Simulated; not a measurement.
# GaCl2H (GaHCl2): a short trajectory

Aim: follow GaCl2H (GaHCl2) for 15 steps with a Langevin thermostat (700 K) and see how far bonds stretch and how energy moves between motion and potential.

Program: an electronic-structure code, Gaussian basis. Level of theory: revPBE/6-31G* with D4 dispersion. These are calculated values, not measurements.

### 1 The geometry

The geometry comes from an earlier relaxation with PBE-D4 in a triple-zeta def2 set; it is a stationary point.

4 atoms, charge 0, spin multiplicity 1.

Atoms are counted from 1 here; the program's logs count them from 0.

Bond lengths: Ga1–Cl2 2.145 Å, Ga1–Cl3 2.145 Å, Ga1–H4 1.555 Å. Angles: Cl2–Ga1–Cl3 115.0°, Cl2–Ga1–H4 122.5°, Cl3–Ga1–H4 122.5°.

### 2 The run

Input file in.yaml:

```yaml
crystal:
  periodic: [false, false, false]
  atoms:
    - {symbol: Ga, position_ang: [-0.096079, -0.161063, 0.000235]}
    - {symbol: Cl, position_ang: [2.047510, -0.097734, 0.013417]}
    - {symbol: Cl, position_ang: [-1.058813, 1.755195, -0.015808]}
    - {symbol: H, position_ang: [-0.892628, -1.496399, 0.002166]}
basis:
  gaussian: {orbitals: "6-31G*"}
hamiltonian: {xc: {name: revPBE}, dispersion: d4}
md: {timestep: 1 fs, n_steps: 15, ensemble: nvt_langevin, temperature: 700, initial_velocities: maxwell_boltzmann, friction: 0.01, seed: 280}
scf: {omitted_lower_state_checks: [starts]}
```

On the command line:

```console
dft run in.yaml --threads 4 --pin off --events-out ev --progress --plain --max-ram 3916MiB
```

The log of the run:

```text
Functional definition: revPBE
  name "revPBE"
  cite "Zhang & Yang, Phys. Rev. Lett. 80, 890 (1998) doi:10.1103/PhysRevLett.80.890"
  cite "Perdew, Burke & Ernzerhof, Phys. Rev. Lett. 77, 3865 (1996) doi:10.1103/PhysRevLett.77.3865"
  parameter kappa = 1.245
  parameter beta = 0.06672455060314922
  exchange = pbe_x(kappa = kappa, mu = beta*pi^2/3)
  correlation = pbe_c(beta = beta)
these checks for a lower state are left out or cut short: starts
890 factors; their error is unknown
mean field evaluation 1: about -77423.8609 eV, gradient 3.2e1 eV
mean field evaluation 2: about -77420.5774 eV, gradient 5.7e1 eV
mean field evaluation 4: about -77425.5761 eV, gradient 1.2e0 eV
mean field evaluation 8: about -77425.5646 eV, gradient 7.4e-3 eV
mean field -77425.56455445 eV, -2845.3370164433 hartree, gradient 5.0e-5 eV, S^2 0.000000; 0 other end points of the search recorded, 0 dependent functions left out
the calculation of the forces begins
reference -77425.56460684 eV, -2845.3370183687 hartree; 33, 33 occupied and 42, 42 virtual orbitals, 890 factors
md step     0: t =     0.00 fs  T =   525.0 K  F+E_penalty+E_count = -77425.79600428 eV  E_kin = 0.271446 eV  (22 SCF iters)
these checks for a lower state are left out or cut short: starts, cluster_reference, orbital_swaps, neighbouring_geometries, increment
890 factors; their error is unknown
mean field evaluation 16: about -77425.5788 eV, gradient 1.4e-3 eV
mean field -77425.56287605 eV, -2845.3369547635 hartree, gradient 1.2e-5 eV, S^2 0.000000; 0 other end points of the search recorded, 0 dependent functions left out
the calculation of the forces begins
reference -77425.56292847 eV, -2845.3369566899 hartree; 33, 33 occupied and 42, 42 virtual orbitals, 890 factors
md step     1: t =     1.00 fs  T =   554.4 K  F+E_penalty+E_count = -77425.79445389 eV  E_kin = 0.286652 eV  (27 SCF iters, 3 dispersion substeps)
these checks for a lower state are left out or cut short: starts, cluster_reference, orbital_swaps, neighbouring_geometries, increment
890 factors; their error is unknown
mean field -77425.55809054 eV, -2845.3367788992 hartree, gradient 1.2e-5 eV, S^2 0.000000; 0 other end points of the search recorded, 0 dependent functions left out
the calculation of the forces begins
reference -77425.55814299 eV, -2845.3367808268 hartree; 33, 33 occupied and 42, 42 virtual orbitals, 890 factors
md step     2: t =     2.00 fs  T =   590.1 K  F+E_penalty+E_count = -77425.78983774 eV  E_kin = 0.305120 eV  (27 SCF iters, 3 dispersion substeps)
these checks for a lower state are left out or cut short: starts, cluster_reference, orbital_swaps, neighbouring_geometries, increment
890 factors; their error is unknown
mean field evaluation 32: about -77425.5516 eV, gradient 1.4e-5 eV
mean field -77425.55162759 eV, -2845.3365413902 hartree, gradient 1.3e-5 eV, S^2 0.000000; 0 other end points of the search recorded, 0 dependent functions left out
the calculation of the forces begins
reference -77425.55168007 eV, -2845.3365433186 hartree; 33, 33 occupied and 42, 42 virtual orbitals, 890 factors
md step     3: t =     3.00 fs  T =   640.8 K  F+E_penalty+E_count = -77425.78344209 eV  E_kin = 0.331306 eV  (26 SCF iters, 3 dispersion substeps)
these checks for a lower state are left out or cut short: starts, cluster_reference, orbital_swaps, neighbouring_geometries, increment
890 factors; their error is unknown
mean field -77425.54544161 eV, -2845.3363140597 hartree, gradient 1.3e-5 eV, S^2 0.000000; 0 other end points of the search recorded, 0 dependent functions left out
the calculation of the forces begins
reference -77425.54549410 eV, -2845.3363159884 hartree; 33, 33 occupied and 42, 42 virtual orbitals, 890 factors
md step     4: t =     4.00 fs  T =   588.0 K  F+E_penalty+E_count = -77425.77713548 eV  E_kin = 0.304044 eV  (27 SCF iters, 3 dispersion substeps)
these checks for a lower state are left out or cut short: starts, cluster_reference, orbital_swaps, neighbouring_geometries, increment
890 factors; their error is unknown
mean field -77425.53927256 eV, -2845.3360873510 hartree, gradient 1.3e-5 eV, S^2 0.000000; 0 other end points of the search recorded, 0 dependent functions left out
the calculation of the forces begins
reference -77425.53932503 eV, -2845.3360892795 hartree; 33, 33 occupied and 42, 42 virtual orbitals, 890 factors
md step     5: t =     5.00 fs  T =   560.3 K  F+E_penalty+E_count = -77425.77074615 eV  E_kin = 0.289683 eV  (27 SCF iters, 3 dispersion substeps)
these checks for a lower state are left out or cut short: starts, cluster_reference, orbital_swaps, neighbouring_geometries, increment
890 factors; their error is unknown
mean field -77425.53234852 eV, -2845.3358328973 hartree, gradient 1.3e-5 eV, S^2 0.000000; 0 other end points of the search recorded, 0 dependent functions left out
the calculation of the forces begins
reference -77425.53240099 eV, -2845.3358348256 hartree; 33, 33 occupied and 42, 42 virtual orbitals, 890 factors
md step     6: t =     6.00 fs  T =   572.4 K  F+E_penalty+E_count = -77425.76352498 eV  E_kin = 0.295936 eV  (27 SCF iters, 3 dispersion substeps)
these checks for a lower state are left out or cut short: starts, cluster_reference, orbital_swaps, neighbouring_geometries, increment
890 factors; their error is unknown
mean field -77425.52388377 eV, -2845.3355218235 hartree, gradient 1.3e-5 eV, S^2 0.000000; 0 other end points of the search recorded, 0 dependent functions left out
the calculation of the forces begins
reference -77425.52393624 eV, -2845.3355237519 hartree; 33, 33 occupied and 42, 42 virtual orbitals, 890 factors
md step     7: t =     7.00 fs  T =   556.4 K  F+E_penalty+E_count = -77425.75480637 eV  E_kin = 0.287681 eV  (26 SCF iters, 3 dispersion substeps)
these checks for a lower state are left out or cut short: starts, cluster_reference, orbital_swaps, neighbouring_geometries, increment
890 factors; their error is unknown
mean field evaluation 64: about -77425.5312 eV, gradient 3.6e-1 eV
mean field -77425.51449267 eV, -2845.3351767070 hartree, gradient 1.3e-5 eV, S^2 0.000000; 0 other end points of the search recorded, 0 dependent functions left out
the calculation of the forces begins
reference -77425.51454515 eV, -2845.3351786357 hartree; 33, 33 occupied and 42, 42 virtual orbitals, 890 factors
md step     8: t =     8.00 fs  T =   471.2 K  F+E_penalty+E_count = -77425.74524885 eV  E_kin = 0.243610 eV  (28 SCF iters, 3 dispersion substeps)
these checks for a lower state are left out or cut short: starts, cluster_reference, orbital_swaps, neighbouring_geometries, increment
890 factors; their error is unknown
mean field -77425.50535678 eV, -2845.3348409692 hartree, gradient 1.3e-5 eV, S^2 0.000000; 0 other end points of the search recorded, 0 dependent functions left out
the calculation of the forces begins
reference -77425.50540926 eV, -2845.3348428977 hartree; 33, 33 occupied and 42, 42 virtual orbitals, 890 factors
md step     9: t =     9.00 fs  T =   389.9 K  F+E_penalty+E_count = -77425.73589498 eV  E_kin = 0.201613 eV  (27 SCF iters, 3 dispersion substeps)
these checks for a lower state are left out or cut short: starts, cluster_reference, orbital_swaps, neighbouring_geometries, increment
890 factors; their error is unknown
mean field -77425.49681549 eV, -2845.3345270824 hartree, gradient 1.3e-5 eV, S^2 0.000000; 0 other end points of the search recorded, 0 dependent functions left out
the calculation of the forces begins
reference -77425.49686796 eV, -2845.3345290108 hartree; 33, 33 occupied and 42, 42 virtual orbitals, 890 factors
md step    10: t =    10.00 fs  T =   376.6 K  F+E_penalty+E_count = -77425.72714718 eV  E_kin = 0.194694 eV  (27 SCF iters, 3 dispersion substeps)
these checks for a lower state are left out or cut short: starts, cluster_reference, orbital_swaps, neighbouring_geometries, increment
890 factors; their error is unknown
mean field -77425.48931851 eV, -2845.3342515736 hartree, gradient 1.2e-5 eV, S^2 0.000000; 0 other end points of the search recorded, 0 dependent functions left out
the calculation of the forces begins
reference -77425.48937098 eV, -2845.3342535019 hartree; 33, 33 occupied and 42, 42 virtual orbitals, 890 factors
md step    11: t =    11.00 fs  T =   314.0 K  F+E_penalty+E_count = -77425.71943695 eV  E_kin = 0.162364 eV  (27 SCF iters, 3 dispersion substeps)
these checks for a lower state are left out or cut short: starts, cluster_reference, orbital_swaps, neighbouring_geometries, increment
890 factors; their error is unknown
mean field evaluation 96: about -77425.4823 eV, gradient 1.7e-4 eV
mean field -77425.48228632 eV, -2845.3339931453 hartree, gradient 1.2e-5 eV, S^2 0.000000; 0 other end points of the search recorded, 0 dependent functions left out
the calculation of the forces begins
reference -77425.48233878 eV, -2845.3339950734 hartree; 33, 33 occupied and 42, 42 virtual orbitals, 890 factors
md step    12: t =    12.00 fs  T =   313.6 K  F+E_penalty+E_count = -77425.71217216 eV  E_kin = 0.162161 eV  (28 SCF iters, 3 dispersion substeps)
these checks for a lower state are left out or cut short: starts, cluster_reference, orbital_swaps, neighbouring_geometries, increment
890 factors; their error is unknown
mean field -77425.47524599 eV, -2845.3337344182 hartree, gradient 1.2e-5 eV, S^2 0.000000; 0 other end points of the search recorded, 0 dependent functions left out
the calculation of the forces begins
reference -77425.47529846 eV, -2845.3337363463 hartree; 33, 33 occupied and 42, 42 virtual orbitals, 890 factors
md step    13: t =    13.00 fs  T =   317.5 K  F+E_penalty+E_count = -77425.70500818 eV  E_kin = 0.164179 eV  (27 SCF iters, 3 dispersion substeps)
these checks for a lower state are left out or cut short: starts, cluster_reference, orbital_swaps, neighbouring_geometries, increment
890 factors; their error is unknown
mean field -77425.46905073 eV, -2845.3335067465 hartree, gradient 1.2e-5 eV, S^2 0.000000; 0 other end points of the search recorded, 0 dependent functions left out
the calculation of the forces begins
reference -77425.46910320 eV, -2845.3335086748 hartree; 33, 33 occupied and 42, 42 virtual orbitals, 890 factors
md step    14: t =    14.00 fs  T =   242.0 K  F+E_penalty+E_count = -77425.69871911 eV  E_kin = 0.125133 eV  (27 SCF iters, 3 dispersion substeps)
these checks for a lower state are left out or cut short: starts, cluster_reference, orbital_swaps, neighbouring_geometries, increment
890 factors; their error is unknown
mean field -77425.46238737 eV, -2845.3332618724 hartree, gradient 1.2e-5 eV, S^2 0.000000; 0 other end points of the search recorded, 0 dependent functions left out
the calculation of the forces begins
reference -77425.46243983 eV, -2845.3332638003 hartree; 33, 33 occupied and 42, 42 virtual orbitals, 890 factors
these checks for a lower state are left out or cut short: starts
890 factors; their error is unknown
mean field -77425.46238737 eV, -2845.3332618724 hartree, gradient 1.2e-5 eV, S^2 0.000000; 0 other end points of the search recorded, 0 dependent functions left out
the calculation of the forces begins
reference -77425.46243983 eV, -2845.3332638003 hartree; 33, 33 occupied and 42, 42 virtual orbitals, 890 factors
md step    15: t =    15.00 fs  T =   306.5 K  F+E_penalty+E_count = -77425.69183477 eV  E_kin = 0.158464 eV  (11 SCF iters, 3 dispersion substeps)
Total energy: -77425.69188723 eV, -2845.3416958369 hartree
Atom 0 at    -0.111593    -0.133053     0.059801 Å, force     1.035378    -0.994425    -0.637247 eV/Å
Atom 1 at     2.101179    -0.077968    -0.091183 Å, force    -0.616085     0.028844     0.207631 eV/Å
Atom 2 at    -1.073406     1.732217    -0.001637 Å, force    -0.424903     0.844455     0.149072 eV/Å
Atom 3 at    -0.819879    -1.501465    -0.255282 Å, force     0.005610     0.121125     0.280543 eV/Å
Dipole moment:    -0.305327    -0.255859     0.103742 e Å
Checks for a lower state left out: starts
```

Wall time 9.5 s (4 threads of Arm Neoverse V1, shared host).

### 3 Frames and traces

Step by step, with energies from the first frame:

```
time (fs)  T (K)  potential (meV)  Ga1–Cl2 (Å)
      0.0    525              0.0        2.145
      1.0    554              1.6        2.151
      2.0    590              6.2        2.157
      3.0    641             12.6        2.163
      4.0    588             18.9        2.168
      5.0    560             25.3        2.174
      6.0    572             32.5        2.179
      7.0    556             41.2        2.185
      8.0    471             50.8        2.191
      9.0    390             60.1        2.196
     10.0    377             68.9        2.201
     11.0    314             76.6        2.205
     12.0    314             83.8        2.208
     13.0    318             91.0        2.212
     14.0    242             97.3        2.215
     15.0    306            104.2        2.219
```

Positions (Å) and forces (eV/Å) at 15.0 fs:

```xyz
4

Ga   -0.112   -0.133    0.060    1.035   -0.994   -0.637
Cl    2.101   -0.078   -0.091   -0.616    0.029    0.208
Cl   -1.073    1.732   -0.002   -0.425    0.844    0.149
H    -0.820   -1.501   -0.255    0.006    0.121    0.281
```

### 4 Results

| quantity | value |
| --- | --- |
| length | 15 steps of 1.0 fs |
| temperature, first and last frame | 525, 306 K |
| temperature, second half | mean 341 K, from 242 to 471 K |
| swing of the potential | 104 meV |
| range of Ga1–Cl2 | 2.145 to 2.219 Å |

In words: The temperature starts at 525 K and ranges from 242 to 641 K; in so small a system it swings widely. The first value differs from the one set because the log counts other degrees of freedom than the draw of velocities did. Ga1–Cl2 swings most, by 0.07 Å; no bond breaks. A run of 15 fs gives no averages.
